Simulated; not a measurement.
# CHAlP (quartet): one geometry, many settings, part 2 of 2

Gaussian basis; the settings change from run to run. The steps go on from the part before.

## Step 7: MP2 on UHF/def2-SVP

Contents of in.yaml:

```yaml
crystal:
  periodic: [false, false, false]
  atoms:
    - {symbol: C, position_ang: [0.000000, 0.039970, 2.541179]}
    - {symbol: Al, position_ang: [0.000000, -0.007874, 0.644798]}
    - {symbol: P, position_ang: [0.000000, -0.053217, -1.505512]}
    - {symbol: H, position_ang: [0.000000, 1.369829, -1.277445]}
basis:
  gaussian: {orbitals: def2-SVP, point_charges: [{charge: -0.50, position_ang: [3.987, 0.417, 0.478]}]}
magnetization: {spin_polarized: true, initial_magnetization: 3}
correlation: {method: mp2, electrons: outside_noble_gas}
output: {forces: true}
```

The run is started by

```
> dft run in.yaml --threads 1 --pin off --events-out ev --progress --plain --max-ram 2393MiB
```

What it wrote (excerpt; [...] marks lines left out):

```text
Functional definition: HF
  name "HF"
  cite "Fock, Z. Phys. 61, 126 (1930) doi:10.1007/BF01340294"
  parent pbe
[...]
513 factors; integrals over basis functions are off by at most 1.3e-3 eV
[...]
mean field -16890.98600605 eV, -620.7322866007 hartree, gradient 2.8e-6 eV, S^2 3.807547; 7 other end points of the search recorded, 0 dependent functions left out
11 core orbitals not correlated: weight in the atoms' cores, before any rotation towards them, 1.000 or more for the frozen orbitals, at most 0.000 for the correlated occupied ones
reference -16890.98600605 eV, -620.7322866007 hartree; 8, 5 occupied and 36, 39 virtual orbitals, 513 factors
second order -5.98157365 eV of doubles, -0.00000000 eV of singles
[...]
Total energy: -16896.96757970 eV, -620.9521053780 hartree
Atom 0 at     0.000000     0.039970     2.541179 Å, force    -0.162614    -0.004869     0.286873 eV/Å
Atom 1 at     0.000000    -0.007874     0.644798 Å, force     0.512710     0.086836    -0.719817 eV/Å
Atom 2 at     0.000000    -0.053217    -1.505512 Å, force    -0.309730    -0.035818     0.260998 eV/Å
Atom 3 at     0.000000     1.369829    -1.277445 Å, force     0.029703    -0.050518     0.093635 eV/Å
Dipole moment:     0.126591     0.080631     0.594997 e Å
```

Run time: 2.3 s. Hardware: 1 thread of Arm Neoverse V1, shared host.

From the report: ⟨S²⟩ of the determinant 3.808 (pure quartet: 3.75).

## Step 8: CCSD(T) on UHF/6-31G*

Contents of in.yaml:

```yaml
crystal:
  periodic: [false, false, false]
  atoms:
    - {symbol: C, position_ang: [0.000000, 0.039970, 2.541179]}
    - {symbol: Al, position_ang: [0.000000, -0.007874, 0.644798]}
    - {symbol: P, position_ang: [0.000000, -0.053217, -1.505512]}
    - {symbol: H, position_ang: [0.000000, 1.369829, -1.277445]}
basis:
  gaussian: {orbitals: "6-31G*", point_charges: [{charge: -1.00, position_ang: [2.687, -0.022, 0.701]}]}
magnetization: {spin_polarized: true, initial_magnetization: 3}
correlation: {method: ccsd_t, electrons: outside_noble_gas, diis_vectors: 12}
accuracy: high
```

Launched as before.

What it wrote (excerpt; [...] marks lines left out):

```text
Functional definition: HF
  name "HF"
  cite "Fock, Z. Phys. 61, 126 (1930) doi:10.1007/BF01340294"
  parent pbe
[...]
1019 factors; integrals over basis functions are off by at most 4.1e-9 eV
[...]
mean field -16897.14796217 eV, -620.9587343115 hartree, gradient 1.6e-8 eV, S^2 3.863126; 7 other end points of the search recorded, 0 dependent functions left out
determinant -16897.14796217 eV, -620.9587343115 hartree, with singles and doubles -16903.72343048 eV, -621.2003783150 hartree
determinant -16895.86577296 eV, -620.9116147272 hartree, with singles and doubles -16902.65100077 eV, -621.1609672500 hartree
determinant -16894.60061280 eV, -620.8651209487 hartree, with singles and doubles -16900.54194077 eV, -621.0834607244 hartree
11 core orbitals not correlated: weight in the atoms' cores, before any rotation towards them, 1.000 or more for the frozen orbitals, at most 0.000 for the correlated occupied ones
reference -16897.14796217 eV, -620.9587343115 hartree; 8, 5 occupied and 36, 39 virtual orbitals, 1019 factors
second order -5.48782364 eV of doubles, -0.00000000 eV of singles
cycle   1  -6.57704936 eV  change   -1.6e-3 eV  update   3.3e-3
[...]
cycle  29  -6.58061042 eV  change  -5.6e-10 eV  update   1.2e-9
perturbative correction -0.26789246 eV, -0.0098448662 hartree
Total energy: -16903.99646504 eV, -621.2104121501 hartree
```

Run time: 15 s. Hardware: 1 thread of Arm Neoverse V1, shared host.

From the report: ⟨S²⟩ of the determinant 3.863 (pure quartet: 3.75); correlation -6.8485 eV; T1 0.036; largest double amplitude 0.05.

## Step 9: BCCD(T) on ROHF/6-31G

Contents of in.yaml:

```yaml
crystal:
  periodic: [false, false, false]
  atoms:
    - {symbol: C, position_ang: [0.000000, 0.039970, 2.541179]}
    - {symbol: Al, position_ang: [0.000000, -0.007874, 0.644798]}
    - {symbol: P, position_ang: [0.000000, -0.053217, -1.505512]}
    - {symbol: H, position_ang: [0.000000, 1.369829, -1.277445]}
basis:
  gaussian: {orbitals: 6-31G}
magnetization: {spin_polarized: false, initial_magnetization: 3}
correlation: {method: bccd_t, electrons: outside_noble_gas, diis_vectors: 12}
accuracy: high
```

The command is unchanged.

What it wrote (excerpt; [...] marks lines left out):

```text
Functional definition: HF
  name "HF"
  cite "Fock, Z. Phys. 61, 126 (1930) doi:10.1007/BF01340294"
  parent pbe
[...]
817 factors; integrals over basis functions are off by at most 3.3e-9 eV
[...]
mean field -16894.25647616 eV, -620.8524741607 hartree, gradient 8.3e-8 eV, S^2 3.750000; 2 other end points of the search recorded, 0 dependent functions left out
[...]
determinant -16894.25647616 eV, -620.8524741607 hartree, with singles and doubles -16898.30230077 eV, -621.0011554724 hartree
determinant -16892.61187927 eV, -620.7920363397 hartree, with singles and doubles -16897.04134953 eV, -620.9548163693 hartree
determinant -16891.86899778 eV, -620.7647359485 hartree, with singles and doubles -16896.65195609 eV, -620.9405064243 hartree
11 core orbitals not correlated: weight in the atoms' cores, before any rotation towards them, 1.000 or more for the frozen orbitals, at most 0.000 for the correlated occupied ones
reference -16894.25647616 eV, -620.8524741607 hartree; 8, 5 occupied and 18, 21 virtual orbitals, 817 factors
second order -3.21488862 eV of doubles, -0.02833671 eV of singles
cycle   1  -4.02619178 eV  change    2.0e-2 eV  update   3.4e-2
[...]
cycle  28  -4.02341003 eV  change   4.8e-10 eV  update   1.0e-9
perturbative correction -0.17873688 eV, -0.0065684592 hartree
Total energy: -16898.45862308 eV, -621.0069002115 hartree
```

Run time: 4.3 s. Hardware: 1 thread of Arm Neoverse V1, shared host.

From the report: correlation -4.2021 eV; largest double amplitude 0.10.

## Step 10: MRCISD+Q(13,8)/STO-3G

Edit in.yaml of step 9 so:

```diff
@@ -8,5 +8,4 @@
 basis:
-  gaussian: {orbitals: 6-31G}
+  gaussian: {orbitals: STO-3G}
 magnetization: {spin_polarized: false, initial_magnetization: 3}
-correlation: {method: bccd_t, electrons: outside_noble_gas, diis_vectors: 12}
-accuracy: high
+correlation: {method: fic_mrcisd_q, electrons: outside_noble_gas, active_space: {window: {electrons: 13, orbitals: 8}, states: [{multiplicity: 4, weights: [1, 0.5, 1]}]}}
```

The command is unchanged.

What it wrote (excerpt; [...] marks lines left out):

```text
Functional definition: HF
  name "HF"
  cite "Fock, Z. Phys. 61, 126 (1930) doi:10.1007/BF01340294"
  parent pbe
[...]
409 factors; integrals over basis functions are off by at most 2.7e-8 eV
[...]
mean field -16699.25479414 eV, -613.6862945230 hartree, gradient 9.8e-7 eV, S^2 3.750000; 3 other end points of the search recorded, 0 dependent functions left out
reference -16699.25479414 eV, -613.6862945230 hartree; 19, 16 occupied and 5, 8 virtual orbitals, 409 factors
state -16698.23367929 eV, -613.6487692445 hartree
state -16696.76196459 eV, -613.5946847268 hartree
state -16695.64874477 eV, -613.5537746531 hartree
contracted CI cycle   1: correlation 0.00000000 eV, 0.0000000000 hartree, residual 9.66e0 eV
contracted CI cycle   2: correlation -2.68383592 eV, -0.0986291507 hartree, residual 2.20e0 eV
[...]
contracted CI cycle   4: correlation -3.86020663 eV, -0.1418599770 hartree, residual 5.60e-1 eV
contracted CI cycle   5: correlation -3.87428533 eV, -0.1423773596 hartree, residual 2.31e-1 eV
contracted CI cycle   6: correlation -3.87650169 eV, -0.1424588095 hartree, residual 8.40e-2 eV
contracted CI cycle   7: correlation -3.87677398 eV, -0.1424688160 hartree, residual 3.47e-2 eV
contracted CI cycle   8: correlation -3.87681548 eV, -0.1424703410 hartree, residual 1.40e-2 eV
contracted CI cycle   9: correlation -3.87682207 eV, -0.1424705831 hartree, residual 5.10e-3 eV
contracted CI cycle  10: correlation -3.87682300 eV, -0.1424706175 hartree, residual 1.95e-3 eV
contracted CI cycle  11: correlation -3.87682314 eV, -0.1424706225 hartree, residual 6.44e-4 eV
contracted CI cycle  12: correlation -3.87682315 eV, -0.1424706230 hartree, residual 2.41e-4 eV
state -16695.64874477 eV, -613.5537746531 hartree; corrected -16700.51830030 eV, -613.7327275180 hartree
Total energy: -16701.12510867 eV, -613.7550273143 hartree
```

Run time: 2.6 s. Hardware: 1 thread of Arm Neoverse V1, shared host.

From the report: 26 determinants; active occupations (of the averaged states) 2.00, 2.00, 2.00, 1.93, 1.47, 1.40, 1.19, 1.01.

## Step 11: All runs side by side

Where basis and cores are those of an earlier UCCSDT(Q)/cc-pVDZ run (-16904.5979 eV), and the state is the same kind, the miss against it is given. † marks a result that the program doubts.

```tsv
level	correlated	functions	energy (eV)	from UCCSDT(Q) (meV)	time
HF/cc-pVDZ		55	-16896.8845	7713.4	1.2 s
MP2 on ROHF/6-31G*	outside noble gas	55	-16901.5503		2.9 s
CCSD on ROHF/STO-3G (relativity set) †	outside noble gas	24	-16728.6668		1.1 s
CCSD on UHF/cc-pVDZ (relativity set)	outside noble gas	55	-16935.1636		17 s
MRCISD+Q(relaxed)(7,8)/STO-3G (excited root 1 of an average)	outside noble gas	24	-16701.5308		15 s
MP2 on UHF/def2-SVP (beside a point charge)	outside noble gas	55	-16896.9676		2.3 s
CCSD(T) on UHF/6-31G* (beside a point charge)	outside noble gas	55	-16903.9965		15 s
BCCD(T) on ROHF/6-31G	outside noble gas	37	-16898.4586		4.3 s
MRCISD+Q(13,8)/STO-3G (mean of several states)	outside noble gas	24	-16701.1251		2.6 s
```

## Step 12: Summary of results

What follows sums up all 2 parts.

```
quantity                                          value
    runs                                              9
quickest  CCSD on ROHF/STO-3G (relativity set) †, 1.1 s
 slowest     CCSD on UHF/cc-pVDZ (relativity set), 17 s
```

Total energies in different bases, with other cores or another treatment of relativity can't be set against each other. CCSD on UHF/cc-pVDZ (relativity set) took 16 times as long as CCSD on ROHF/STO-3G (relativity set) †; the jobs differ in more than the method. Hartree-Fock, CASSCF and CASCI lack dynamic correlation by design.
